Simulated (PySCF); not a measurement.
**Tetrafluoroethylene (C2F4): NMR shifts at several levels of theory**

Aim: compute the NMR shifts of Tetrafluoroethylene (C2F4) (`FC(F)=C(F)F`) at several levels, and see how far they spread and what each costs.

Computed with PySCF 2.14.0, with density-fitted response routines of our own, on a single molecule in the gas phase. Atoms are numbered from 0 throughout.

**Measured values to compare with.**

From M. E. Harding, PhD thesis, Mainz 2008 (Harding, Lenhart, Auer, Gauss, JCP 2008, 128, 244111), for the gas: ¹⁹F shielding of F0, F2, F4, F5 330.4 ppm.

How close the calculation comes is told below.

### 1 Starting geometry

6 atoms, charge 0, multiplicity 1; geometry from: MMFF94s.

Bonds of the start (Å): F0–C1 1.35, C1–F2 1.35, C1–C3 1.33, C3–F4 1.35, C3–F5 1.35.

### 2 Relaxing the molecule at PBE0-D3(BJ)/def2-SVP

Job settings and geometry (Å):

```
{"job": {"xc": "PBE0", "basis": "def2-SVP", "d3": "d3bj", "grid": 1, "kind": "geom"}, "charge": 0, "multiplicity": 1}
F     -1.303236    -0.000629     1.213068
C     -0.665784    -0.021670     0.023260
F     -1.381916    -0.086767    -1.119258
C      0.665784     0.021670    -0.023260
F      1.303236     0.000629    -1.213068
F      1.381916     0.086766     1.119258
```

The log of the run:

```text
step   0  E = -474.68386399  max force = 0.042378
step   1  E = -474.67649844  max force = 0.056261
step   2  E = -474.68893585  max force = 0.025903
step   3  E = -474.69396897  max force = 0.014826
step   4  E = -474.69381450  max force = 0.013718
step   5  E = -474.69502766  max force = 0.002575
step   6  E = -474.69504448  max force = 0.000716
step   7  E = -474.69504493  max force = 0.000320
optimisation converged
```

Wall time 16 s (1 thread, shared host).

Step by step: (the energy doesn't fall at every step)

```csv
step,energy from step 0 (eV),largest force component (eV/Å)
0,0.0000,2.1792
1,0.2004,2.8931
2,-0.1380,1.3320
3,-0.2750,0.7624
4,-0.2708,0.7054
5,-0.3038,0.1324
6,-0.3042,0.0368
7,-0.3042,0.0165
```

Close pairs (by a distance rule), those that changed most:

```
 bond  before (Å)  after (Å)  change (Å)
C3–F5       1.350      1.308      -0.042
C1–F2       1.350      1.308      -0.042
F0–C1       1.350      1.308      -0.042
C3–F4       1.350      1.308      -0.041
C1–C3       1.333      1.329      -0.004
```

The final coordinates are the input of the step that follows.

| at the end point | value |
| --- | --- |
| point group (found at 0.08 Å tolerance) | D2h |
| rotational constants (GHz, main isotopes) | 5.541, 3.255, 2.051 |
| dipole moment (D) | 0.00 |

### 3 Shielding tensors: HF/pcSseg-2

Job settings and geometry (Å):

```
{"job": {"kind": "nmr", "xc": "HF", "basis": "pcSseg-2", "pop": false}, "charge": 0, "multiplicity": 1}
F     -1.385790    -0.092987    -1.084786
C     -0.154905    -0.034443    -0.645164
F      0.744364    -0.049154    -1.595165
C      0.154428     0.034498     0.645399
F      1.385972     0.092786     1.083587
F     -0.744069     0.049299     1.596128
```

With the program's defaults for keys left out, this is: GIAO HF/pcSseg-2 NMR shielding, non-relativistic, gas phase.

The log of the run:

```text
final grid: 68832 points
cycle   1  E = -473.4325868987  dE =  1.419e+00  |g| = 9.720e-01  |ddm| = 1.908e+00
cycle   2  E = -473.5585747220  dE = -1.260e-01  |g| = 5.834e-01  |ddm| = 6.570e-01
cycle   3  E = -473.6101471972  dE = -5.157e-02  |g| = 8.128e-02  |ddm| = 2.376e-01
cycle   4  E = -473.6114448755  dE = -1.298e-03  |g| = 2.072e-02  |ddm| = 5.236e-02
cycle   5  E = -473.6115846464  dE = -1.398e-04  |g| = 3.699e-03  |ddm| = 1.920e-02
cycle   6  E = -473.6115925604  dE = -7.914e-06  |g| = 7.909e-04  |ddm| = 4.318e-03
cycle   7  E = -473.6115929099  dE = -3.495e-07  |g| = 1.468e-04  |ddm| = 8.572e-04
cycle   8  E = -473.6115929211  dE = -1.123e-08  |g| = 2.920e-05  |ddm| = 1.791e-04
cycle   9  E = -473.6115929215  dE = -4.425e-10  |g| = 7.733e-06  |ddm| = 4.326e-05
converged SCF energy = -473.6115929215

GIAO shielding tensors (ppm)
atom      isotropic    diamagn.    paramagn.     s11        s22        s33       span
  0 F      358.429     465.584    -107.155    324.008    338.912    412.368     88.360
  1 C       46.080     248.866    -202.786      5.354     46.355     86.532     81.178
  2 F      358.459     465.593    -107.134    324.053    338.830    412.493     88.440
  3 C       46.080     248.868    -202.788      5.354     46.360     86.526     81.172
  4 F      358.465     465.587    -107.122    323.886    338.949    412.561     88.675
  5 F      358.484     465.587    -107.103    324.164    338.829    412.461     88.298
```

Wall time 6.7 s (1 thread, shared host).

The references, computed at this level on geometries of the same kind, shield at (ppm): ¹³C TMS 191.5, ¹⁹F CFCl3 245.3. Their shielding less the atom's gives the shift. The references are single molecules in the gas phase, so shifts against H2O, NH3, PH3, H3PO4 or CFCl3 are not on the usual liquid scales and can be off by tens of ppm. Atoms listed in one row are averaged.

```
         atoms                      environment  σ (ppm)  δ (ppm)   measured
        C1, C3  fully substituted alkene carbon     46.1    145.4          –
F0, F2, F4, F5                 vinylic fluorine    358.5   -113.2  330.4 (σ)
```

Measured values: gas, 300 K; M. E. Harding, PhD thesis, Mainz 2008 (Harding, Lenhart, Auer, Gauss, JCP 2008, 128, 244111). (σ) marks an absolute shielding.

### 4 NMR shieldings: LDA/pcSseg-2

Settings changed since step 3:

```diff
@@ -1,2 +1,2 @@
-{"job": {"kind": "nmr", "xc": "HF", "basis": "pcSseg-2", "pop": false}, "charge": 0, "multiplicity": 1}
+{"job": {"kind": "nmr", "xc": "LDA", "basis": "pcSseg-2", "pop": false}, "charge": 0, "multiplicity": 1}
 F     -1.385790    -0.092987    -1.084786
```

With the program's defaults for keys left out, this is: GIAO LDA/pcSseg-2 NMR shielding, non-relativistic, gas phase.

The log of the run:

```text
coarse grid: 6520 points
cycle   1  E = -472.4837295002  dE =  1.078e+00  |g| = 7.601e-01  |ddm| = 2.098e+00
cycle   2  E = -472.2174266287  dE =  2.663e-01  |g| = 1.547e+00  |ddm| = 9.016e-01
cycle   3  E = -472.5635572401  dE = -3.461e-01  |g| = 9.363e-02  |ddm| = 6.283e-01
cycle   4  E = -472.5650781430  dE = -1.521e-03  |g| = 1.341e-02  |ddm| = 4.711e-02
cycle   5  E = -472.5651113971  dE = -3.325e-05  |g| = 4.076e-03  |ddm| = 1.122e-02
cycle   6  E = -472.5651139139  dE = -2.517e-06  |g| = 8.001e-04  |ddm| = 2.757e-03
final grid: 68832 points
cycle   7  E = -472.5471623153  dE = -6.997e-05  |g| = 1.788e-03  |ddm| = 2.346e-02
cycle   8  E = -472.5471614835  dE =  8.318e-07  |g| = 2.464e-03  |ddm| = 2.143e-03
cycle   9  E = -472.5471624139  dE = -9.304e-07  |g| = 1.145e-03  |ddm| = 2.194e-03
cycle  10  E = -472.5471627081  dE = -2.942e-07  |g| = 2.969e-04  |ddm| = 8.663e-04
cycle  11  E = -472.5471627219  dE = -1.384e-08  |g| = 7.350e-05  |ddm| = 1.744e-04
cycle  12  E = -472.5471627228  dE = -9.328e-10  |g| = 1.619e-05  |ddm| = 4.454e-05
converged SCF energy = -472.5471627228

GIAO shielding tensors (ppm)
atom      isotropic    diamagn.    paramagn.     s11        s22        s33       span
  0 F      292.443     466.670    -174.227    253.887    277.118    346.323     92.437
  1 C       20.442     251.372    -230.929     -3.572     13.620     51.279     54.852
  2 F      292.422     466.677    -174.255    253.738    277.114    346.415     92.677
  3 C       20.434     251.375    -230.941     -3.589     13.626     51.265     54.853
  4 F      292.451     466.673    -174.223    253.917    276.929    346.507     92.590
  5 F      292.464     466.670    -174.206    253.728    277.279    346.385     92.657
```

Run time: 14 s. Hardware: 1 thread, shared host.

This run: δ C1 159.8, F0 -154.2 ppm (means over like atoms).

### 5 Nuclear shieldings: PBE/pcSseg-2

Settings changed since step 4:

```diff
@@ -1,2 +1,2 @@
-{"job": {"kind": "nmr", "xc": "LDA", "basis": "pcSseg-2", "pop": false}, "charge": 0, "multiplicity": 1}
+{"job": {"kind": "nmr", "xc": "PBE", "basis": "pcSseg-2", "pop": false}, "charge": 0, "multiplicity": 1}
 F     -1.385790    -0.092987    -1.084786
```

Level: GIAO PBE/pcSseg-2 NMR shielding, non-relativistic, gas phase.

The log of the run:

```text
coarse grid: 6520 points
cycle   1  E = -475.1937271947  dE =  1.098e+00  |g| = 8.063e-01  |ddm| = 1.955e+00
cycle   2  E = -474.9032262787  dE =  2.905e-01  |g| = 1.612e+00  |ddm| = 9.602e-01
cycle   3  E = -475.2826841701  dE = -3.795e-01  |g| = 9.688e-02  |ddm| = 6.788e-01
cycle   4  E = -475.2844002199  dE = -1.716e-03  |g| = 1.638e-02  |ddm| = 5.682e-02
cycle   5  E = -475.2844533291  dE = -5.311e-05  |g| = 5.135e-03  |ddm| = 1.574e-02
cycle   6  E = -475.2844573269  dE = -3.998e-06  |g| = 7.613e-04  |ddm| = 3.314e-03
final grid: 68832 points
cycle   7  E = -475.2742291642  dE = -1.127e-04  |g| = 6.843e-03  |ddm| = 3.216e-02
cycle   8  E = -475.2742065212  dE =  2.264e-05  |g| = 1.386e-02  |ddm| = 8.608e-03
cycle   9  E = -475.2742372039  dE = -3.068e-05  |g| = 8.079e-04  |ddm| = 5.574e-03
cycle  10  E = -475.2742372815  dE = -7.765e-08  |g| = 4.509e-04  |ddm| = 7.844e-04
cycle  11  E = -475.2742373218  dE = -4.030e-08  |g| = 1.891e-04  |ddm| = 4.162e-04
cycle  12  E = -475.2742373301  dE = -8.253e-09  |g| = 1.355e-05  |ddm| = 1.354e-04
cycle  13  E = -475.2742373301  dE = -1.774e-11  |g| = 7.018e-06  |ddm| = 9.586e-06
converged SCF energy = -475.2742373301

GIAO shielding tensors (ppm)
atom      isotropic    diamagn.    paramagn.     s11        s22        s33       span
  0 F      293.759     467.307    -173.549    263.274    275.195    342.807     79.533
  1 C       24.130     251.213    -227.083      1.802     16.601     53.986     52.184
  2 F      293.740     467.314    -173.574    263.122    275.197    342.901     79.779
  3 C       24.122     251.216    -227.094      1.787     16.607     53.972     52.185
  4 F      293.765     467.310    -173.545    263.296    275.013    342.985     79.689
  5 F      293.779     467.308    -173.529    263.118    275.351    342.869     79.752
```

It took 19 s on 1 thread, shared host.

This run: δ C1 155.3, F0 -150.8 ppm (means over like atoms).

### 6 Shielding tensors: BLYP/pcSseg-2

Settings changed since step 5:

```diff
@@ -1,2 +1,2 @@
-{"job": {"kind": "nmr", "xc": "PBE", "basis": "pcSseg-2", "pop": false}, "charge": 0, "multiplicity": 1}
+{"job": {"kind": "nmr", "xc": "BLYP", "basis": "pcSseg-2", "pop": false}, "charge": 0, "multiplicity": 1}
 F     -1.385790    -0.092987    -1.084786
```

With the program's defaults for keys left out, this is: GIAO BLYP/pcSseg-2 NMR shielding, non-relativistic, gas phase.

The log of the run:

```text
coarse grid: 6520 points
cycle   1  E = -475.5972511692  dE =  1.101e+00  |g| = 8.845e-01  |ddm| = 1.944e+00
cycle   2  E = -475.2305399731  dE =  3.667e-01  |g| = 1.807e+00  |ddm| = 1.079e+00
cycle   3  E = -475.7027756794  dE = -4.722e-01  |g| = 1.038e-01  |ddm| = 7.738e-01
cycle   4  E = -475.7047538615  dE = -1.978e-03  |g| = 1.978e-02  |ddm| = 6.471e-02
cycle   5  E = -475.7048334196  dE = -7.956e-05  |g| = 6.474e-03  |ddm| = 1.978e-02
cycle   6  E = -475.7048398575  dE = -6.438e-06  |g| = 8.724e-04  |ddm| = 4.042e-03
final grid: 68832 points
cycle   7  E = -475.6892588356  dE = -9.054e-05  |g| = 6.115e-03  |ddm| = 2.868e-02
cycle   8  E = -475.6892425936  dE =  1.624e-05  |g| = 1.210e-02  |ddm| = 6.751e-03
cycle   9  E = -475.6892638886  dE = -2.130e-05  |g| = 5.345e-04  |ddm| = 4.804e-03
cycle  10  E = -475.6892638728  dE =  1.576e-08  |g| = 5.759e-04  |ddm| = 7.122e-04
cycle  11  E = -475.6892639504  dE = -7.758e-08  |g| = 7.174e-05  |ddm| = 4.200e-04
cycle  12  E = -475.6892639515  dE = -1.063e-09  |g| = 1.374e-05  |ddm| = 5.891e-05
cycle  13  E = -475.6892639515  dE = -2.376e-11  |g| = 7.958e-06  |ddm| = 1.032e-05
converged SCF energy = -475.6892639515

GIAO shielding tensors (ppm)
atom      isotropic    diamagn.    paramagn.     s11        s22        s33       span
  0 F      293.177     468.055    -174.879    263.394    273.281    342.856     79.462
  1 C       18.410     249.679    -231.270     -5.382     10.294     50.317     55.699
  2 F      293.152     468.061    -174.909    263.241    273.275    342.940     79.699
  3 C       18.401     249.683    -231.281     -5.398     10.299     50.303     55.700
  4 F      293.181     468.059    -174.878    263.416    273.096    343.030     79.614
  5 F      293.194     468.055    -174.861    263.236    273.431    342.915     79.679
```

Wall time 18 s (1 thread, shared host).

In short: δ C1 156.6, F0 -150.0 ppm (means over like atoms).

### 7 Nuclear shieldings: BP86/pcSseg-2

Settings changed since step 6:

```diff
@@ -1,2 +1,2 @@
-{"job": {"kind": "nmr", "xc": "BLYP", "basis": "pcSseg-2", "pop": false}, "charge": 0, "multiplicity": 1}
+{"job": {"kind": "nmr", "xc": "BP86", "basis": "pcSseg-2", "pop": false}, "charge": 0, "multiplicity": 1}
 F     -1.385790    -0.092987    -1.084786
```

With the program's defaults for keys left out, this is: GIAO BP86/pcSseg-2 NMR shielding, non-relativistic, gas phase.

The log of the run:

```text
coarse grid: 6520 points
cycle   1  E = -475.6471998896  dE =  1.102e+00  |g| = 8.322e-01  |ddm| = 1.977e+00
cycle   2  E = -475.3370877402  dE =  3.101e-01  |g| = 1.667e+00  |ddm| = 9.818e-01
cycle   3  E = -475.7418650263  dE = -4.048e-01  |g| = 9.626e-02  |ddm| = 6.940e-01
cycle   4  E = -475.7435707688  dE = -1.706e-03  |g| = 1.682e-02  |ddm| = 5.697e-02
cycle   5  E = -475.7436265741  dE = -5.581e-05  |g| = 5.063e-03  |ddm| = 1.473e-02
cycle   6  E = -475.7436302657  dE = -3.692e-06  |g| = 8.337e-04  |ddm| = 3.020e-03
final grid: 68832 points
cycle   7  E = -475.7288380983  dE = -8.962e-05  |g| = 4.100e-03  |ddm| = 3.304e-02
cycle   8  E = -475.7288332598  dE =  4.839e-06  |g| = 7.057e-03  |ddm| = 4.149e-03
cycle   9  E = -475.7288400279  dE = -6.768e-06  |g| = 9.110e-04  |ddm| = 3.002e-03
cycle  10  E = -475.7288401665  dE = -1.387e-07  |g| = 3.911e-04  |ddm| = 7.621e-04
cycle  11  E = -475.7288402163  dE = -4.976e-08  |g| = 1.524e-04  |ddm| = 3.466e-04
cycle  12  E = -475.7288402217  dE = -5.377e-09  |g| = 9.020e-06  |ddm| = 1.061e-04
cycle  13  E = -475.7288402217  dE = -8.413e-12  |g| = 6.615e-06  |ddm| = 7.108e-06
converged SCF energy = -475.7288402217

GIAO shielding tensors (ppm)
atom      isotropic    diamagn.    paramagn.     s11        s22        s33       span
  0 F      295.335     466.618    -171.283    265.359    276.287    344.358     78.999
  1 C       24.279     251.446    -227.167      1.553     17.174     54.110     52.557
  2 F      295.316     466.624    -171.309    265.205    276.289    344.453     79.248
  3 C       24.271     251.449    -227.178      1.538     17.180     54.096     52.558
  4 F      295.342     466.621    -171.280    265.382    276.106    344.537     79.155
  5 F      295.355     466.618    -171.263    265.202    276.442    344.421     79.219
```

It took 19 s on 1 thread, shared host.

Key values: δ C1 154.9, F0 -151.4 ppm (means over like atoms).

### 8 NMR shieldings: OPBE/pcSseg-2

Settings changed since step 7:

```diff
@@ -1,2 +1,2 @@
-{"job": {"kind": "nmr", "xc": "BP86", "basis": "pcSseg-2", "pop": false}, "charge": 0, "multiplicity": 1}
+{"job": {"kind": "nmr", "xc": "OPBE", "basis": "pcSseg-2", "pop": false}, "charge": 0, "multiplicity": 1}
 F     -1.385790    -0.092987    -1.084786
```

With the program's defaults for keys left out, this is: GIAO OPBE/pcSseg-2 NMR shielding, non-relativistic, gas phase.

The log of the run:

```text
coarse grid: 6520 points
cycle   1  E = -475.3958408380  dE =  1.105e+00  |g| = 8.391e-01  |ddm| = 1.930e+00
cycle   2  E = -475.1055189678  dE =  2.903e-01  |g| = 1.613e+00  |ddm| = 9.752e-01
cycle   3  E = -475.4937596246  dE = -3.882e-01  |g| = 9.536e-02  |ddm| = 6.810e-01
cycle   4  E = -475.4955253280  dE = -1.766e-03  |g| = 1.983e-02  |ddm| = 6.704e-02
cycle   5  E = -475.4956055743  dE = -8.025e-05  |g| = 4.879e-03  |ddm| = 1.946e-02
cycle   6  E = -475.4956089166  dE = -3.342e-06  |g| = 7.329e-04  |ddm| = 3.075e-03
final grid: 68832 points
cycle   7  E = -475.4841133161  dE = -2.182e-04  |g| = 2.446e-02  |ddm| = 5.970e-02
cycle   8  E = -475.4839724281  dE =  1.409e-04  |g| = 3.936e-02  |ddm| = 2.469e-02
cycle   9  E = -475.4841836309  dE = -2.112e-04  |g| = 4.613e-03  |ddm| = 1.608e-02
cycle  10  E = -475.4841878952  dE = -4.264e-06  |g| = 4.771e-04  |ddm| = 2.819e-03
cycle  11  E = -475.4841878818  dE =  1.342e-08  |g| = 4.688e-04  |ddm| = 5.681e-04
cycle  12  E = -475.4841879369  dE = -5.511e-08  |g| = 3.310e-05  |ddm| = 3.452e-04
cycle  13  E = -475.4841879371  dE = -2.084e-10  |g| = 8.122e-06  |ddm| = 2.311e-05
converged SCF energy = -475.4841879371

GIAO shielding tensors (ppm)
atom      isotropic    diamagn.    paramagn.     s11        s22        s33       span
  0 F      299.476     468.256    -168.779    275.055    280.767    342.607     67.553
  1 C       34.839     253.177    -218.337     15.438     27.252     61.827     46.389
  2 F      299.464     468.261    -168.798    274.904    280.779    342.708     67.805
  3 C       34.832     253.180    -218.348     15.424     27.259     61.814     46.390
  4 F      299.486     468.256    -168.770    275.075    280.600    342.784     67.710
  5 F      299.496     468.257    -168.761    274.904    280.916    342.667     67.763
```

Run time: 19 s. Hardware: 1 thread, shared host.

Key values: δ C1 149.6, F0 -144.3 ppm (means over like atoms).

### 9 Run by run: NMR shifts

Shifts (ppm), means over like atoms, with basis size and wall time:

```
          run     C1      F0  functions   time
  HF/pcSseg-2  145.4  -113.2        216  6.7 s
 LDA/pcSseg-2  159.8  -154.2        216   14 s
 PBE/pcSseg-2  155.3  -150.8        216   19 s
BLYP/pcSseg-2  156.6  -150.0        216   18 s
BP86/pcSseg-2  154.9  -151.4        216   19 s
OPBE/pcSseg-2  149.6  -144.3        216   19 s
```

### 10 What came out

| quantity | value |
| --- | --- |
| point group | D2h |
| rotational constants (main isotopes) | 5.54, 3.26, 2.05 GHz |
| ¹³C shifts against TMS (HF/pcSseg-2, means over atoms taken as alike) | 145.4 ppm |
| ¹⁹F shifts against CFCl3 (HF/pcSseg-2, means over atoms taken as alike) | -113.2 ppm |
| measured, and computed on the same scale | F0 σ 330.4, 358.5 ppm |
| range of the shift of F0 | -154.2 to -113.2 ppm |

What this shows: Single values in the summary come from the first run of each kind that ended normally (HF/pcSseg-2), which need not be the best level. Over 7 steps the energy fell by 0.304 eV; of the close pairs, C3–F5 changed most, 1.350 to 1.308 Å. No frequency check was run at this level, so the end point may be a saddle. At HF/pcSseg-2: The widest tensor belongs to F0, F2, F4, F5: span 88 ppm, with a paramagnetic part of -107 ppm. The one measured ¹⁹F shielding is missed by +28.1 ppm (computed less measured, unscaled). Vibration and temperature are missing from the calculation, so part of the miss against the measured shifts is not the functional's. In ppm, F0 (with its like atoms) moves most: its shift spreads over 41.0 ppm, from -154.2 (LDA/pcSseg-2) to -113.2 (HF/pcSseg-2). For the one measured ¹⁹F shielding, HF/pcSseg-2 misses least (28.1 ppm, 6.7 s) and LDA/pcSseg-2 most (38.0 ppm, 14 s). One molecule ranks no method: errors cancel, and vibration and temperature are missing from all runs.
